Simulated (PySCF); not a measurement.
# M06-2X/aug-cc-pVTZ run of CO (carbon monoxide)

Aim: the vertical ionisation energy of CO (carbon monoxide) at M06-2X/aug-cc-pVTZ, from 2 runs. 

The calculation is run with PySCF 2.14.0.

2 further runs of the same task are left out: 2 set aside as unsound or not needed. Runs told in other sessions of the task aren't counted.

**What was measured.**

NIST CCCBDB quotes, for the gas: vertical ionisation energy 14.01 eV; dipole moment 0.11 D.

The results are compared with them further down.

## (1) The system as given

CO has 2 atoms, charge 0, and is taken as a singlet. SMILES: `[C-]#[O+]`. The shape is that of a PBE0-D4/def2-TZVP optimisation.

Bond lengths: C1–O2 1.123 Å.

## (2) A single-point energy at M06-2X/aug-cc-pVTZ

calc.py reads:

```python
from pyscf import gto, dft

system = gto.M(
    atom='C 0.479900 -0.155100 0.247200; O -0.479900 0.155100 -0.247200',
    verbose=4,
    basis='aug-cc-pvtz',
    max_memory=1860,
)

myscf = dft.RKS(system, xc='m06-2x')
myscf.conv_tol = 1e-10
myscf.grids.level = 5
myscf.kernel()
if not myscf.converged:
    myscf = myscf.newton().run(myscf.mo_coeff, myscf.mo_occ)

etot = myscf.e_tot
print('E(%s) = %.9f' % ('M06-2X', etot))
```

Launch:

```console
OMP_NUM_THREADS=1 python calc.py
```

Log:

```text
PySCF version 2.14.0

[INPUT] num. atoms = 2
[INPUT] num. electrons = 14
[INPUT] charge = 0
[INPUT] spin (= nelec alpha-beta = 2S) = 0
[INPUT] symmetry False subgroup None
[INPUT] Mole.unit = angstrom
[INPUT] Symbol           X                Y                Z      unit          X                Y                Z       unit  Magmom
[INPUT]  1 C      0.479900000000  -0.155100000000   0.247200000000 AA    0.906879567179  -0.293096521920   0.467140297992 Bohr   0.0
[INPUT]  2 O     -0.479900000000   0.155100000000  -0.247200000000 AA   -0.906879567179   0.293096521920  -0.467140297992 Bohr   0.0

nuclear repulsion = 22.6117833039058
number of shells = 26
number of NR pGTOs = 116
number of NR cGTOs = 92
basis = aug-cc-pvtz
ecp = {}

******** <class 'pyscf.dft.rks.RKS'> ********
method = RKS
initial guess = minao
damping factor = 0
level_shift factor = 0
DIIS = <class 'pyscf.scf.diis.CDIIS'>
diis_start_cycle = 1
diis_space = 8
diis_damp = 0
SCF conv_tol = 1e-10
SCF conv_tol_grad = None
SCF max_cycles = 50
direct_scf = True
direct_scf_tol = 1e-13
XC library pyscf.dft.libxc version 7.0.0
    S. Lehtola, C. Steigemann, M. J.T. Oliveira, and M. A.L. Marques.,  SoftwareX 7, 1–5 (2018)
XC functionals = m06-2x
    Y. Zhao and D. G. Truhlar.,  Theor. Chem. Acc. 120, 215 (2008)
    Y. Zhao and D. G. Truhlar.,  Theor. Chem. Acc. 120, 215 (2008)
radial grids:
    Treutler-Ahlrichs [JCP 102, 346 (1995); DOI:10.1063/1.469408] (M4) radial grids

becke partition: Becke, JCP 88, 2547 (1988); DOI:10.1063/1.454033
pruning grids: <function nwchem_prune>
grids dens level: 5
symmetrized grids: False
atomic radii adjust function: <function treutler_atomic_radii_adjust>
small_rho_cutoff = 0
Set gradient conv threshold to 1e-05
Initial guess from minao.
tot grids = 85960
init E= -113.457947551976
  HOMO = -0.368710107845798  LUMO = -0.0318930280135822  gap/eV = 9.16526
cycle= 1 E= -113.263888825524  delta_E= 0.194  |g|= 0.537  |ddm|= 1.08
  HOMO = -0.474931969315747  LUMO = 0.00245649364226071  gap/eV = 12.99040
cycle= 2 E= -113.154454805642  delta_E= 0.109  |g|= 0.981  |ddm|= 0.55
  HOMO = -0.454835238417276  LUMO = 0.00476494714845487  gap/eV = 12.50636
cycle= 3 E= -113.320149946324  delta_E= -0.166  |g|= 0.0213  |ddm|= 0.336
  HOMO = -0.451012064817153  LUMO = 0.00968540586480105  gap/eV = 12.53622
cycle= 4 E= -113.320230210847  delta_E= -8.03e-05  |g|= 0.00815  |ddm|= 0.0223
  HOMO = -0.452197448549223  LUMO = 0.00895060281924352  gap/eV = 12.54848
cycle= 5 E= -113.320240965732  delta_E= -1.08e-05  |g|= 0.00207  |ddm|= 0.0041
  HOMO = -0.451633336827246  LUMO = 0.00920453809762599  gap/eV = 12.54004
cycle= 6 E= -113.320241883914  delta_E= -9.18e-07  |g|= 0.000233  |ddm|= 0.00126
  HOMO = -0.45172325290396  LUMO = 0.00914848120000987  gap/eV = 12.54096
cycle= 7 E= -113.320241899169  delta_E= -1.53e-08  |g|= 3.84e-05  |ddm|= 0.000192
  HOMO = -0.451714951689059  LUMO = 0.0091537944816031  gap/eV = 12.54088
cycle= 8 E= -113.320241899543  delta_E= -3.73e-10  |g|= 8.34e-06  |ddm|= 2.64e-05
  HOMO = -0.45171452384638  LUMO = 0.00915392917211418  gap/eV = 12.54087
cycle= 9 E= -113.320241899555  delta_E= -1.23e-11  |g|= 2.4e-07  |ddm|= 6.54e-06
  HOMO = -0.451714495100701  LUMO = 0.00915396158051219  gap/eV = 12.54087
Extra cycle  E= -113.320241899555  delta_E= -5.68e-13  |g|= 1.06e-07  |ddm|= 5.71e-07
converged SCF energy = -113.320241899555
E(M06-2X) = -113.320241900
```

Run time: 16 s. Hardware: 1 thread of Arm Neoverse N1, shared host; peak memory 0.47 GiB.

## (3) The doublet cation, same level

run.py reads:

```python
from pyscf import gto, dft

molecule = gto.M(
    atom='''
C      0.906880    -0.293097     0.467140
O     -0.906880     0.293097    -0.467140
''',
    charge=1,
    basis='aug-cc-pvtz',
    verbose=3,
    max_memory=1860,
    unit='bohr',
    spin=1,
)

mf = dft.UKS(molecule, xc='m06-2x')
mf.conv_tol = 1e-10
mf.grids.level = 5
mf.kernel()
if not mf.converged:
    mf = mf.newton().run(mf.mo_coeff, mf.mo_occ)

e_final = mf.e_tot
print('E(%s) = %.9f' % ('M06-2X', e_final))
```

Launch:

```console
OMP_NUM_THREADS=1 python run.py
```

Log:

```text
converged SCF energy = -112.800626826604  <S^2> = 0.77404695  2S+1 = 2.0239041
E(M06-2X) = -112.800626827
```

It took 40 s on 1 thread of Arm Neoverse N1, shared host; peak memory 0.48 GiB.

## (4) What came out

Level: M06-2X/aug-cc-pVTZ.

| quantity | value |
| --- | --- |
| singlet CO: total energy | -113.32024 Eh |
| singlet CO: dipole moment | 0.02 D |
| singlet CO: HOMO energy | -12.29 eV |
| singlet CO: LUMO energy | 0.25 eV |
| singlet CO: HOMO–LUMO gap | 12.54 eV |
| doublet cation: total energy | -112.80063 Eh |
| doublet cation: HOMO energy (highest over α and β) | -25.29 eV |
| doublet cation: LUMO energy (lowest over α and β) | -17.30 eV |
| doublet cation: ⟨S²⟩ | 0.774 |
| vertical ionisation energy (to the doublet cation) | 14.139 eV |

In words: The vertical ionisation energy comes to 14.14 eV (1364 kJ/mol). −ε(HOMO) before ionisation, 12.29 eV, is 1.85 eV below this ionisation energy. The measured vertical value is 14.01 eV (NIST CCCBDB): this level is 0.13 eV (0.9 %) too high. At M06-2X/aug-cc-pVTZ: Experiment gives 0.11 D for the dipole moment (NIST CCCBDB), so the computed value is 0.09 D (82 %) too low.
